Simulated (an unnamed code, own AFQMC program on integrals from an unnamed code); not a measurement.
**C₃H₇ (doublet): AFQMC on the coupled-cluster ladder as a free ligand, def2-TZVP**

Aim: compute C₃H₇ (doublet) with auxiliary-field quantum Monte Carlo on the same integrals as coupled cluster, and set the energies side by side.

The runs use the unnamed code, Gaussian basis, and an in-house AFQMC program on its integrals; all values are calculated; def2-TZVP, frozen cores.

Plan: PBE (unrestricted); r2SCAN (unrestricted); CCSD(T) on UHF; PBE0 (unrestricted); B3LYP (unrestricted); wB97M-V (unrestricted); B2PLYP (unrestricted); Phaseless AFQMC, single-determinant trial on UHF.

## (1) The system

The geometry is a PBE0/def2-SVP stationary point (not a proven minimum).

10 atoms, charge 0, spin multiplicity 2.

Atoms are counted from 1 here; the program's logs count them from 0.

Bond lengths: C1–C2 1.485 Å, C1–H4 1.100 Å, C1–H5 1.104 Å, C1–H6 1.111 Å, C2–C3 1.485 Å, C2–H7 1.095 Å, C3–H8 1.104 Å, C3–H9 1.100 Å, C3–H10 1.111 Å. Angles: C2–C1–H4 112.2°, C2–C1–H5 111.7°, C2–C1–H6 112.1°, H4–C1–H5 108.0°, H4–C1–H6 106.7°, H5–C1–H6 105.9°, C1–C2–C3 121.3°, C1–C2–H7 118.6°, C3–C2–H7 118.6°, C2–C3–H8 111.7°, C2–C3–H9 112.2°, C2–C3–H10 112.1°, H8–C3–H9 108.0°, H8–C3–H10 105.9°, H9–C3–H10 106.7°.

## (2) PBE (unrestricted)

in.yaml

```yaml
crystal:
  periodic: [false, false, false]
  atoms:
    - {symbol: C, position_ang: [-0.889365, 0.332830, -1.170271]}
    - {symbol: C, position_ang: [0.380764, -0.035208, -0.494477]}
    - {symbol: C, position_ang: [1.119967, 0.942213, 0.344341]}
    - {symbol: H, position_ang: [-1.425075, -0.547549, -1.556228]}
    - {symbol: H, position_ang: [-1.570096, 0.875820, -0.490882]}
    - {symbol: H, position_ang: [-0.721488, 1.008528, -2.035534]}
    - {symbol: H, position_ang: [0.892984, -0.951654, -0.805372]}
    - {symbol: H, position_ang: [0.444513, 1.483987, 1.029987]}
    - {symbol: H, position_ang: [1.904225, 0.461964, 0.948718]}
    - {symbol: H, position_ang: [1.621171, 1.722271, -0.266982]}
basis:
  gaussian: {orbitals: def2-TZVP}
magnetization: {spin_polarized: true, initial_magnetization: 1}
hamiltonian: {xc: {name: PBE}}
output: {orbitals: {seedname: orbitals}}
```

The run is started by

```console
$ dft run in.yaml --threads 1 --pin off --events-out ev --progress --plain --max-ram 5120MiB --backend cpu
```

The program printed:

```text
Functional definition: PBE
  name "PBE"
  cite "Perdew, Burke & Ernzerhof, Phys. Rev. Lett. 77, 3865 (1996) doi:10.1103/PhysRevLett.77.3865"
  parent pbe
  parameter kappa = 0.804
  parameter beta = 0.06672455060314922
  exchange = pbe_x(kappa = kappa, mu = beta*pi^2/3)
  correlation = pbe_c(beta = beta)
848 factors; their error is unknown
mean field evaluation 1: about -3207.3174 eV, gradient 5.2e1 eV
mean field evaluation 2: about -3187.1899 eV, gradient 7.7e1 eV
mean field evaluation 4: about -3220.1230 eV, gradient 5.6e0 eV
mean field evaluation 8: about -3220.2636 eV, gradient 4.2e-2 eV
mean field evaluation 16: about -3220.2302 eV, gradient 3.7e-5 eV
mean field -3220.23023621 eV, -118.3412784303 hartree, gradient 8.7e-6 eV, S^2 0.753704; 0 other end points of the search recorded, 0 dependent functions left out
reference -3220.23027739 eV, -118.3412799435 hartree; 13, 12 occupied and 122, 123 virtual orbitals, 848 factors
Total energy: -3220.23027739 eV, -118.3412799435 hartree
```

Run time: 3 s. Hardware: 1 thread of AMD EPYC 7R13 (Zen 3), shared host; peak memory 0.74 GiB.

From the report: ⟨S²⟩ of the determinant 0.754 (pure doublet: 0.75).

## (3) r2SCAN (unrestricted)

Edit in.yaml of step 2 so:

```diff
@@ -16,3 +16,2 @@
 magnetization: {spin_polarized: true, initial_magnetization: 1}
-hamiltonian: {xc: {name: PBE}}
-output: {orbitals: {seedname: orbitals}}
+hamiltonian: {xc: {name: r2SCAN}}
```

Same command.

The program printed:

```text
Functional definition: r2SCAN
  name "r2SCAN"
  cite "Furness, Kaplan, Ning, Perdew & Sun, J. Phys. Chem. Lett. 11, 8208 (2020) doi:10.1021/acs.jpclett.0c02405"
  cite "Furness, Kaplan, Ning, Perdew & Sun, J. Phys. Chem. Lett. 11, 9248 (2020) doi:10.1021/acs.jpclett.0c03077"
  parent r2scan
  parameter k0 = 0.174
  parameter k1 = 0.065
  parameter a1 = 4.9479
  exchange = r2scan_x(k0 = k0, k1 = k1, a1 = a1)
  correlation = r2scan_c
848 factors; their error is unknown
mean field evaluation 1: about -3212.4026 eV, gradient 4.7e1 eV
mean field evaluation 2: about -3204.4060 eV, gradient 5.9e1 eV
mean field evaluation 4: about -3222.9349 eV, gradient 2.9e0 eV
mean field evaluation 8: about -3222.9793 eV, gradient 4.0e-2 eV
mean field evaluation 16: about -3222.9451 eV, gradient 6.5e-5 eV
mean field -3222.94512485 eV, -118.4410487476 hartree, gradient 6.7e-5 eV, S^2 0.757439; 0 other end points of the search recorded, 0 dependent functions left out
reference -3222.94513780 eV, -118.4410492236 hartree; 13, 12 occupied and 122, 123 virtual orbitals, 848 factors
Total energy: -3222.94513780 eV, -118.4410492236 hartree
```

It took 6 s on 1 thread of AMD EPYC 7R13 (Zen 3), shared host; peak memory 0.74 GiB.

From the report: ⟨S²⟩ of the determinant 0.757 (pure doublet: 0.75).

## (4) CCSD(T) on UHF

Edit in.yaml of step 3 so:

```diff
@@ -16,2 +16,2 @@
 magnetization: {spin_polarized: true, initial_magnetization: 1}
-hamiltonian: {xc: {name: r2SCAN}}
+correlation: {method: ccsd_t, electrons: outside_noble_gas, hamiltonian_folder: ham}
```

The run is started by

```console
$ dft run in.yaml --threads 1 --pin off --events-out ev --progress --plain --max-ram 15360MiB --backend cuda --devices 0, --max-vram 18GiB
```

The program printed, shortened:

```text
Functional definition: HF
  name "HF"
  cite "Fock, Z. Phys. 61, 126 (1930) doi:10.1007/BF01340294"
  parent pbe
[...]
938 factors; integrals over basis functions are off by at most 1.0e-3 eV
[...]
mean field -3202.20783235 eV, -117.6789673044 hartree, gradient 1.8e-6 eV, S^2 0.764830; 0 other end points of the search recorded, 0 dependent functions left out
3 core orbitals not correlated: weight in the atoms' cores, before any rotation towards them, 1.000 or more for the frozen orbitals, at most 0.000 for the correlated occupied ones
reference -3202.20783235 eV, -117.6789673044 hartree; 10, 9 occupied and 122, 123 virtual orbitals, 938 factors
second order -13.19896360 eV of doubles, -0.00000000 eV of singles
cycle   1  -14.02797975 eV  change   -8.3e-1 eV  update   7.3e-2
[...]
cycle   9  -14.44753511 eV  change    1.6e-5 eV  update   1.9e-5
perturbative correction -0.50564621 eV, -0.0185821556 hartree
Total energy: -3217.16101368 eV, -118.2284865825 hartree
```

Wall time 11 s (1 × NVIDIA H100 80GB HBM3 with 1 thread of AMD EPYC 7R13 (Zen 3), shared host); peak host memory 0.81 GiB.

From the report: ⟨S²⟩ of the determinant 0.765 (pure doublet: 0.75); correlation -14.9532 eV; T1 0.011; largest double amplitude 0.02.

This run also writes the integrals to the folder ham.

## (5) PBE0 (unrestricted)

Edit in.yaml of step 4 so:

```diff
@@ -16,2 +16,3 @@
 magnetization: {spin_polarized: true, initial_magnetization: 1}
-correlation: {method: ccsd_t, electrons: outside_noble_gas, hamiltonian_folder: ham}
+hamiltonian: {xc: {name: PBE0}}
+output: {orbitals: {seedname: orbitals}}
```

The run is started by

```console
$ dft run in.yaml --threads 1 --pin off --events-out ev --progress --plain --max-ram 5120MiB --backend cpu
```

The program printed:

```text
Functional definition: PBE0
  name "PBE0"
  cite "Adamo & Barone, J. Chem. Phys. 110, 6158 (1999) doi:10.1063/1.478522"
  cite "Perdew, Burke & Ernzerhof, Phys. Rev. Lett. 77, 3865 (1996) doi:10.1103/PhysRevLett.77.3865"
  parent pbe
  parameter a = 0.25
  parameter kappa = 0.804
  parameter beta = 0.06672455060314922
  exchange = (1 - a)*pbe_x(kappa = kappa, mu = beta*pi^2/3) + a*exact_x
  correlation = pbe_c(beta = beta)
848 factors; their error is unknown
mean field evaluation 1: about -3213.0817 eV, gradient 4.1e1 eV
mean field evaluation 2: about -3210.5916 eV, gradient 4.5e1 eV
mean field evaluation 4: about -3220.9111 eV, gradient 1.6e0 eV
mean field evaluation 8: about -3220.9252 eV, gradient 8.6e-2 eV
mean field evaluation 16: about -3220.9105 eV, gradient 1.4e-4 eV
mean field -3220.91048877 eV, -118.3662772508 hartree, gradient 2.9e-5 eV, S^2 0.755293; 0 other end points of the search recorded, 0 dependent functions left out
reference -3220.91051884 eV, -118.3662783559 hartree; 13, 12 occupied and 122, 123 virtual orbitals, 848 factors
Total energy: -3220.91051884 eV, -118.3662783559 hartree
```

Run time: 3.5 s. Hardware: 1 thread of AMD EPYC 7R13 (Zen 3), shared host; peak memory 0.74 GiB.

From the report: ⟨S²⟩ of the determinant 0.755 (pure doublet: 0.75).

## (6) B3LYP (unrestricted)

Edit in.yaml of step 5 so:

```diff
@@ -16,3 +16,2 @@
 magnetization: {spin_polarized: true, initial_magnetization: 1}
-hamiltonian: {xc: {name: PBE0}}
-output: {orbitals: {seedname: orbitals}}
+hamiltonian: {xc: {name: B3LYP}}
```

The command is unchanged.

The program printed, shortened:

```text
Functional definition: B3LYP
  name "B3LYP"
  cite "Stephens, Devlin, Chabalowski & Frisch, J. Phys. Chem. 98, 11623 (1994) doi:10.1021/j100096a001"
  cite "Becke, Phys. Rev. A 38, 3098 (1988) doi:10.1103/PhysRevA.38.3098"
  cite "Lee, Yang & Parr, Phys. Rev. B 37, 785 (1988) doi:10.1103/PhysRevB.37.785"
  cite "Vosko, Wilk & Nusair, Can. J. Phys. 58, 1200 (1980) doi:10.1139/p80-159"
[...]
848 factors; their error is unknown
[...]
mean field -3225.27012709 eV, -118.5264910038 hartree, gradient 2.0e-5 eV, S^2 0.754254; 0 other end points of the search recorded, 0 dependent functions left out
reference -3225.27038849 eV, -118.5265006104 hartree; 13, 12 occupied and 122, 123 virtual orbitals, 848 factors
Total energy: -3225.27038849 eV, -118.5265006104 hartree
```

Run time: 3.2 s. Hardware: 1 thread of AMD EPYC 7R13 (Zen 3), shared host; peak memory 1.4 GiB.

From the report: ⟨S²⟩ of the determinant 0.754 (pure doublet: 0.75).

## (7) wB97M-V (unrestricted)

Edit in.yaml of step 6 so:

```diff
@@ -16,2 +16,3 @@
 magnetization: {spin_polarized: true, initial_magnetization: 1}
-hamiltonian: {xc: {name: B3LYP}}
+hamiltonian: {xc: {name: wB97M-V}}
+output: {orbitals: {seedname: orbitals}}
```

The command is unchanged.

The program printed, shortened:

```text
Functional definition: wB97M-V
  name "wB97M-V"
  cite "Mardirossian & Head-Gordon, J. Chem. Phys. 144, 214110 (2016) doi:10.1063/1.4952647"
  cite "Becke, J. Chem. Phys. 107, 8554 (1997) doi:10.1063/1.475007"
  cite "Vydrov & Van Voorhis, J. Chem. Phys. 133, 244103 (2010) doi:10.1063/1.3521275"
  # Of w^i u^j: cxij and so on, Table III.
[...]
  gx(w, u) = 1 - cx + cx01*u + cx10*w
  gss(w, u) = css00 + css04*u^4 + css10*w + css20*w^2 + css43*w^4*u^3
  gos(w, u) = cos00 + cos10*w + (cos20 + cos21*u)*w^2 + (cos60 + cos61*u)*w^6
[...]
      + integral(e_c_pw_mod_opposite_spin*gos(b97_w_opposite, b97_u_opposite)) + vv10(b, c)
848 factors; their error is unknown
264 factors; integrals over basis functions are off by at most 9.0e-6 eV
[...]
mean field -3222.74311990 eV, -118.4336252025 hartree, gradient 6.3e-5 eV, S^2 0.753705; 0 other end points of the search recorded, 0 dependent functions left out
reference -3222.74316413 eV, -118.4336268281 hartree; 13, 12 occupied and 122, 123 virtual orbitals, 848 factors
Total energy: -3222.74316413 eV, -118.4336268281 hartree
```

Run time: 10 s. Hardware: 1 thread of AMD EPYC 7R13 (Zen 3), shared host; peak memory 1.8 GiB.

From the report: ⟨S²⟩ of the determinant 0.754 (pure doublet: 0.75).

## (8) B2PLYP (unrestricted)

Edit in.yaml of step 7 so:

```diff
@@ -16,3 +16,3 @@
 magnetization: {spin_polarized: true, initial_magnetization: 1}
-hamiltonian: {xc: {name: wB97M-V}}
-output: {orbitals: {seedname: orbitals}}
+hamiltonian: {xc: {name: B2PLYP}}
+correlation: {electrons: outside_noble_gas}
```

Launched as before.

The program printed, shortened:

```text
Functional definition: B2PLYP
  name "B2PLYP"
  cite "Grimme, J. Chem. Phys. 124, 034108 (2006) doi:10.1063/1.2148954"
  cite "Becke, Phys. Rev. A 38, 3098 (1988) doi:10.1103/PhysRevA.38.3098"
  cite "Lee, Yang & Parr, Phys. Rev. B 37, 785 (1988) doi:10.1103/PhysRevB.37.785"
[...]
938 factors; integrals over basis functions are off by at most 1.0e-3 eV
[...]
mean field -3217.22711317 eV, -118.2309156943 hartree, gradient 1.4e-6 eV, S^2 0.757396; 0 other end points of the search recorded, 0 dependent functions left out
3 core orbitals not correlated: weight in the atoms' cores, before any rotation towards them, 1.000 or more for the frozen orbitals, at most 0.000 for the correlated occupied ones
reference -3217.22727728 eV, -118.2309217252 hartree; 10, 9 occupied and 122, 123 virtual orbitals, 938 factors
second order -16.02123077 eV of doubles, -0.00000000 eV of singles
Total energy: -3221.55300959 eV, -118.3898894554 hartree
```

Wall time 5.5 s (1 thread of AMD EPYC 7R13 (Zen 3), shared host); peak memory 1.8 GiB.

From the report: ⟨S²⟩ of the determinant 0.757 (pure doublet: 0.75).

## (9) Phaseless AFQMC, single-determinant trial on UHF

It reads the integrals that the CCSD(T) run on this determinant wrote.

The run is started by

```console
$ afqmc ham --method phaseless --trial hf --walkers 600 --populations 10 --least-time 40 --time-step 0.005 --steps-per-block 20 --equilibration-blocks 112 --max-blocks 4000 --target-error 0.00078 --factor-cut 1e-05 --start spin_pure --seed 3254 --taylor-order 6
```

The program printed:

```text
orbitals 132  electrons 10 9  factors 938 of 938
reference energy -117.67896730 Eh
CCSD correlation -0.53093732 Eh in 10 cycles, weight of the determinant in the CISD state 0.8342
energy of the start -117.679414 Eh
 block  time / (1/Eh)  mean weight  energy / Eh
     1     0.100  1.0038  -117.828103
     2     0.200  1.0044  -117.937917
     3     0.300  1.0044  -118.005953
     4     0.400  1.0037  -118.059776
     5     0.500  1.0024  -118.097067
     6     0.600  1.0021  -118.130118
     7     0.700  1.0033  -118.157778
     8     0.800  1.0009  -118.179793
     9     0.900  1.0017  -118.181556
    10     1.000  1.0024  -118.188141
    32     3.200  0.9999  -118.213410
    63     6.300  1.0001  -118.257022
    94     9.400  1.0011  -118.212268
   125    12.500  0.9998  -118.218833
   156    15.600  1.0014  -118.213830
   187    18.700  0.9996  -118.224186
   218    21.800  1.0003  -118.229043
   249    24.900  0.9992  -118.228623
   280    28.000  0.9989  -118.218836
   311    31.100  1.0019  -118.222093
   342    34.200  0.9981  -118.221238
   373    37.300  0.9992  -118.205885
   404    40.400  1.0005  -118.227539
   435    43.500  0.9995  -118.224866
   466    46.600  1.0001  -118.211960
   497    49.700  1.0012  -118.220469
   528    52.800  1.0004  -118.235363
   559    55.900  0.9987  -118.230533
   590    59.000  0.9996  -118.248327
   621    62.100  1.0006  -118.229904
   652    65.200  0.9995  -118.220947
   683    68.300  0.9987  -118.224944
   714    71.400  1.0005  -118.231333
   745    74.500  0.9990  -118.232298
   776    77.600  0.9998  -118.240436
   807    80.700  0.9999  -118.234379
   838    83.800  0.9977  -118.228977
   869    86.900  0.9999  -118.244291
   900    90.000  0.9998  -118.210282
   931    93.100  0.9997  -118.225081
   962    96.200  1.0016  -118.229736
   993    99.300  1.0003  -118.228455
  1024   102.400  1.0000  -118.225594
  1055   105.500  1.0010  -118.234356
  1086   108.600  1.0020  -118.244705
  1117   111.700  0.9991  -118.215316
  1148   114.800  1.0024  -118.227413
  1179   117.900  1.0008  -118.254495
  1210   121.000  1.0004  -118.247058
  1241   124.100  1.0012  -118.216331
error from the spread of 10 populations
energy -118.230615 +/- 0.001134 Eh
```

Energy -3217.2189 ± 0.0309 eV. Caveats: constraint bias not in the error.

## (10) AFQMC on the ladder

On the UHF determinant, counted from CCSD(T) (a yardstick, not exact):

```csv
level,energy (eV),from CCSD(T) (kcal/mol),statistical error (kcal/mol)
HF,-3202.2078,+344.83,
MP2,-3215.4068,+40.45,
CCSD,-3216.6554,+11.66,
CCSD(T),-3217.1610,0.00,
"Phaseless AFQMC, single-determinant trial, step 0.005, 600 walkers",-3217.2189,-1.34,0.71
```

The functionals' totals stand on their own zeros and serve differences with other points: PBE -3220.230 eV; r2SCAN -3222.945 eV; PBE0 -3220.911 eV; B3LYP -3225.270 eV; wB97M-V -3222.743 eV; B2PLYP -3221.553 eV.

## (11) What came out

| quantity | value |
| --- | --- |
| Phaseless AFQMC, single-determinant trial on UHF from CCSD(T) | -1.34 ± 0.71 kcal/mol |

In words: Error bars are statistical and leave out the constraint, the time step and what remains of the start.
